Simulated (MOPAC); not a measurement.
Job for MOPAC: AM1 on H2O (SMILES O), a point of a bond scan (R = 1.685 Å).

```
AM1 1SCF PRECISE CHARGE=0 THREADS=1
H2O

O     -0.00055017 1     0.11688585 1     0.00000000 1
H     -1.33449863 1    -0.91216677 1     0.00000000 1
H      1.34302623 1    -0.89956397 1     0.00000000 1
```

It printed:

```
*******************************************************************************
 **                                                                           **
 **                              MOPAC v23.2.5                                **
 **                                                                           **
 *******************************************************************************
 ** MOPAC's Digital Object Identifier: https://doi.org/10.5281/zenodo.6511958 **
 **                                                                           **
 ** Please cite the open-source release paper for use of this MOPAC version:  **
 ** J. E. Moussa and J. J. P. Stewart (2026)                                  **
 ** MOPAC: An open-source semiempirical molecular orbital program             **
 ** J. Open Source Softw., 11(119), 8025, https://doi.org/10.21105/joss.08025 **
 *******************************************************************************

                              AM1 CALCULATION RESULTS

 *******************************************************************************
 *  AM1        - The AM1 Hamiltonian to be used
 *
 *
 *
 *                 CHARGE ON SYSTEM = 0
 *
 *
 *
 *  PRECISE    - TIGHTER CRITERIA TO BE USED
 *  1SCF       - DO 1 SCF AND THEN STOP
 *  THREADS=1  - MULTI-THREADING NOT USED
 *  T=         - A TIME OF 172800.0 SECONDS REQUESTED
 *  DUMP=N     - RESTART FILE WRITTEN EVERY 7200.0 SECONDS REQUESTED
 *******************************************************************************
AM1 1SCF PRECISE CHARGE=0 THREADS=1
 H2O

   ATOM   CHEMICAL          X               Y               Z
  NUMBER   SYMBOL      (ANGSTROMS)     (ANGSTROMS)     (ANGSTROMS)

     1       O         -0.00055017  *   0.11688585  *   0.00000000  *
     2       H         -1.33449863  *  -0.91216677  *   0.00000000  *
     3       H          1.34302623  *  -0.89956397  *   0.00000000  *



          CARTESIAN COORDINATES

    NO.       ATOM           X           Y           Z

     1         O         -0.0006      0.1169      0.0000
     2         H         -1.3345     -0.9122      0.0000
     3         H          1.3430     -0.8996      0.0000

  H: (AM1): M.J.S. DEWAR ET AL, J. AM. CHEM. SOC. 107 3902-3909 (1985)
  O: (AM1): M.J.S. DEWAR ET AL, J. AM. CHEM. SOC. 107 3902-3909 (1985)

           Empirical Formula: H2 O  =     3 atoms



      MOLECULAR POINT GROUP   :   C2v


      RHF CALCULATION, NO. OF DOUBLY OCCUPIED LEVELS = 4


 -------------------------------------------------------------------------------
 AM1 1SCF PRECISE CHARGE=0 THREADS=1
 H2O



     1SCF WAS SPECIFIED, SO BFGS WAS NOT USED
     SCF FIELD WAS ACHIEVED


                              AM1 CALCULATION
                                                       MOPAC v23.2.5 Linux




          FINAL HEAT OF FORMATION =        135.88659 KCAL/MOL =     568.54947 KJ/MOL


          COSMO AREA              =         54.39 SQUARE ANGSTROMS
          COSMO VOLUME            =         33.68 CUBIC ANGSTROMS

          IONIZATION POTENTIAL    =         11.082402 EV
          HOMO LUMO ENERGIES (EV) =        -11.082 -0.237
          NO. OF FILLED LEVELS    =          4
          MOLECULAR WEIGHT        =         18.0152         POINT GROUP:  C2v

          MOLECULAR DIMENSIONS (Angstroms)

            Atom       Atom       Distance
            H     3    H     2     2.67755
            H     2    O     1     1.02276
            O     1    H     2     0.00000


          SCF CALCULATIONS        =          1





   ATOM   CHEMICAL          X               Y               Z
  NUMBER   SYMBOL      (ANGSTROMS)     (ANGSTROMS)     (ANGSTROMS)

     1       O         -0.00055017  *   0.11688585  *   0.00000000  *
     2       H         -1.33449863  *  -0.91216677  *   0.00000000  *
     3       H          1.34302623  *  -0.89956397  *   0.00000000  *

                             CARTESIAN COORDINATES

   1    O       -0.000550170     0.116885850     0.000000000
   2    H       -1.334498630    -0.912166770     0.000000000
   3    H        1.343026230    -0.899563970     0.000000000


           Empirical Formula: H2 O  =     3 atoms



      MOLECULAR POINT GROUP   :   C2v


                  EIGENVALUES
 -30.42988 -11.84704 -11.23351 -11.08240  -0.23713   0.54120


              NET ATOMIC CHARGES AND DIPOLE CONTRIBUTIONS

  ATOM NO.   TYPE          CHARGE      No. of ELECS.   s-Pop       p-Pop
    1          O          -0.450851        6.4509     1.98484     4.46601
    2          H           0.225426        0.7746     0.77457
    3          H           0.225426        0.7746     0.77457
 DIPOLE           X         Y         Z       TOTAL
 POINT-CHG.     0.010    -2.215     0.000     2.215
 HYBRID         0.001    -0.271    -0.000     0.271
 SUM            0.012    -2.486    -0.000     2.486


          ATOMIC ORBITAL ELECTRON POPULATIONS

     Atom    s        px        py        pz
    1  O   1.98484   1.22027   1.24575   2.00000
    2  H   0.77457
    3  H   0.77457

 **********************
 *                    *
 * JOB ENDED NORMALLY *
 *                    *
 **********************




 == MOPAC DONE ==
```

The run finished.

Cost: roughly 0.03 core-seconds.
